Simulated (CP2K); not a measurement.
# NClO (nitrosyl chloride): PM3

What is the energy change on altering one bond length of NClO (nitrosyl chloride) at PM3? 

Program for the calculation: CP2K 2026.2.

7 further runs of the same task are left out: 7 that didn't finish.

**The experiment to reproduce.**

NIST CCCBDB quotes, for the gas: dipole moment 1.9 D.

How close the calculation comes is told below.

## Step 1: The molecule

NClO has 3 atoms, charge 0, and is taken as a singlet. SMILES: `O=NCl`. The coordinates come from a PBE0-D4/def2-TZVP relaxation.

Bond lengths: O1–N2 1.127 Å, N2–Cl3 1.944 Å. Angles: O1–N2–Cl3 113.9°.

## Step 2: A single-point energy at PM3

Contents of molecule.xyz:

```xyz
3

O      1.000080    -0.338330     0.513880
N      0.052050    -0.599550    -0.035840
Cl    -1.052130     0.937900    -0.478040
```

Contents of qs.inp:

```
&GLOBAL
  PROJECT_NAME qs
  RUN_TYPE ENERGY
  PRINT_LEVEL MEDIUM
&END GLOBAL

&FORCE_EVAL
  METHOD QUICKSTEP
  &DFT
    &QS
      METHOD PM3
      EPS_DEFAULT 1.0E-10
      &SE
        &COULOMB
          CUTOFF [angstrom] 50
          RC_RANGE [angstrom] 0
        &END COULOMB
        &EXCHANGE
          CUTOFF [angstrom] 50
          RC_RANGE [angstrom] 0
        &END EXCHANGE
      &END SE
    &END QS
    # no periodic images
    &POISSON
      PERIODIC NONE
      POISSON_SOLVER ANALYTIC
    &END POISSON
    &SCF
      SCF_GUESS ATOMIC
      EPS_SCF 1.0E-06
      MAX_SCF 150
      ADDED_MOS 4
      &DIAGONALIZATION
        ALGORITHM STANDARD
      &END DIAGONALIZATION
      &MIXING
        METHOD DIRECT_P_MIXING
        ALPHA 0.4
      &END MIXING
    &END SCF
    # extra output
    &PRINT
      &MOMENTS
        PERIODIC F
        REFERENCE COM
        MAX_MOMENT 1
      &END MOMENTS
      &MO ON
        ENERGIES T
        OCCUPATION_NUMBERS T
        NDIGITS 6
        &EACH
          QS_SCF 0
        &END EACH
        ADD_LAST NUMERIC
      &END MO
      &HIRSHFELD OFF
      &END HIRSHFELD
    &END PRINT
  &END DFT
  # structure
  &SUBSYS
    &CELL
      ABC 18.1 17.5 17
      PERIODIC NONE
    &END CELL
    &TOPOLOGY
      COORD_FILE_NAME molecule.xyz
      COORD_FILE_FORMAT XYZ
      &CENTER_COORDINATES
      &END CENTER_COORDINATES
    &END TOPOLOGY
  &END SUBSYS
&END FORCE_EVAL
```

Command:

```bash
$ OMP_NUM_THREADS=1 cp2k.psmp qs.inp > qs.out
```

Standard output:

```text
CP2K| version string:                                       CP2K version 2026.2
[...]
 GLOBAL| Method name                                                        CP2K
[...]
 GLOBAL| Run type                                                         ENERGY
[...]
 *** WARNING in qs_environment.F:2210 :: More added MOs requested than     ***
 *** available. The full set of unoccupied MOs will be used. Use           ***
 *** 'ADDED_MOS -1' to always use all available MOs and to get rid of this ***
[...]
                             - Atoms:                                          3
[...]
                             - Spherical basis functions:                     12
[...]
 Number of electrons:                                                         18
[...]
     1 P_Mix/Diag. 0.40E+00    0.0     0.69991395       -25.3863579439 -2.54E+01
[...]
    20 DIIS/Diag.  0.13E-06    0.0     0.00000037       -28.3108706381 -1.93E-12
  *** SCF run converged in    20 steps ***
  Core-core repulsion energy [eV]:                            747.86080623853024
  Core Hamiltonian energy [eV]:                             -1213.11994028321578
  Two-electron integral energy [eV]:                         -610.23766840435042
  Electronic energy [eV]:                                   -1518.23877448539088
  Total energy [eV]:                                         -770.37796824686075
  Atomic reference energy [eV]:                               770.89092115287770
  Heat of formation [kcal/mol]:                                11.82897596192289
[...]
 SE_DIPOLE| Moment [Debye]         -1.38970508       1.21984870      -0.63345855
 SE_DIPOLE| Derivative [a.u.]       0.00000000       0.00000000       0.00000000
 ENERGY| Total FORCE_EVAL ( QS ) energy [hartree]            -28.310870638107819
[...]
```

Wall time 0.88 s (1 thread of Intel Xeon 6975P-C (Granite Rapids), shared host); peak memory 0.19 GiB.

## Step 3: The distorted shape, same level

Contents of molecule.xyz:

```xyz
3

O      2.325071    -2.183235     1.044510
N      1.377041    -2.444455     0.494790
Cl    -1.052130     0.937900    -0.478040
```

Contents of gas.inp:

```
&global
   project_name gas
   run_type ENERGY
   print_level MEDIUM
&end
&force_eval
   method QUICKSTEP
   &dft
      ! Quickstep
      &qs
         method PM3
         eps_default 1.0E-10
         &se
            &coulomb
               cutoff [angstrom] 50
               rc_range [angstrom] 0
            &end
            &exchange
               cutoff [angstrom] 50
               rc_range [angstrom] 0
            &end
         &end
      &end
      &poisson
         periodic NONE
         poisson_solver ANALYTIC
      &end
      ! self-consistent field
      &scf
         scf_guess ATOMIC
         eps_scf 1.0E-06
         max_scf 150
         added_mos 4
         &diagonalization
            algorithm STANDARD
         &end
         &mixing
            method DIRECT_P_MIXING
            alpha 0.4
         &end
      &end
      ! extra output
      &print
         &moments
            periodic F
            reference COM
            max_moment 1
         &end
         &mo ON
            energies T
            occupation_numbers T
            ndigits 6
            &each
               qs_scf 0
            &end
            add_last NUMERIC
         &end
         &hirshfeld OFF
         &end
      &end
   &end
   ! structure
   &subsys
      ! vacuum box
      &cell
         abc 19.4 19.4 17.5
         periodic NONE
      &end
      &topology
         coord_file_name molecule.xyz
         coord_file_format XYZ
         &center_coordinates
         &end
      &end
   &end
&end
```

Command:

```bash
$ OMP_NUM_THREADS=1 cp2k.psmp gas.inp > gas.out
```

Standard output:

```text
CP2K| version string:                                       CP2K version 2026.2
[...]
 GLOBAL| Method name                                                        CP2K
[...]
 GLOBAL| Run type                                                         ENERGY
[...]
 *** WARNING in qs_environment.F:2210 :: More added MOs requested than     ***
 *** available. The full set of unoccupied MOs will be used. Use           ***
 *** 'ADDED_MOS -1' to always use all available MOs and to get rid of this ***
[...]
                             - Atoms:                                          3
[...]
                             - Spherical basis functions:                     12
[...]
 Number of electrons:                                                         18
[...]
     1 P_Mix/Diag. 0.40E+00    0.0     0.75944360       -25.4663101948 -2.55E+01
[...]
    33 DIIS/Diag.  0.10E-06    0.0     0.00000082       -28.1726452408  1.21E-12
  *** SCF run converged in    33 steps ***
  Core-core repulsion energy [eV]:                            536.04307453347917
  Core Hamiltonian energy [eV]:                             -1206.44913036885055
  Two-electron integral energy [eV]:                         -192.42121613344440
  Electronic energy [eV]:                                   -1302.65973843557276
  Total energy [eV]:                                         -766.61666390209359
  Atomic reference energy [eV]:                               770.89092115287770
  Heat of formation [kcal/mol]:                                98.56672158697148
[...]
 SE_DIPOLE| Moment [Debye]         -6.05496918       6.68934394      -2.61217612
 SE_DIPOLE| Derivative [a.u.]       0.00000000       0.00000000       0.00000000
 ENERGY| Total FORCE_EVAL ( QS ) energy [hartree]            -28.172645240803707
[...]
```

It took 0.9 s on 1 thread of Intel Xeon 6975P-C (Granite Rapids), shared host; peak memory 0.19 GiB.

## Step 4: Outcome

At PM3:

| quantity | value |
| --- | --- |
| first shape: total energy | -28.31087 Eh |
| first shape: dipole moment | 1.95 D |
| first shape: HOMO energy | -10.61 eV |
| first shape: LUMO energy | -1.27 eV |
| first shape: HOMO–LUMO gap | 9.35 eV |
| first shape: heat of formation | 11.8 kcal/mol |
| distorted shape: total energy | -28.17265 Eh |
| distorted shape: dipole moment | 9.39 D |
| distorted shape: HOMO energy | -7.89 eV |
| distorted shape: LUMO energy | -4.67 eV |
| distorted shape: HOMO–LUMO gap | 3.23 eV |
| distorted shape: heat of formation | 98.6 kcal/mol |
| energy change with the N2–Cl3 bond stretched from 1.944 to 4.276 Å | 3.761 eV |

What this shows: One bond (distorted shape) is far stretched, which a spin-restricted single reference describes badly. With the N2–Cl3 bond stretched from 1.944 to 4.276 Å the energy rises by 3.76 eV (87 kcal/mol). The first shape isn't relaxed at this level, so the change isn't measured from a minimum. A restricted reference can't describe the breaking bond well at this length. Experiment gives 1.90 D for the dipole moment (NIST CCCBDB), so the computed value is 0.05 D (2.9 %) too high.
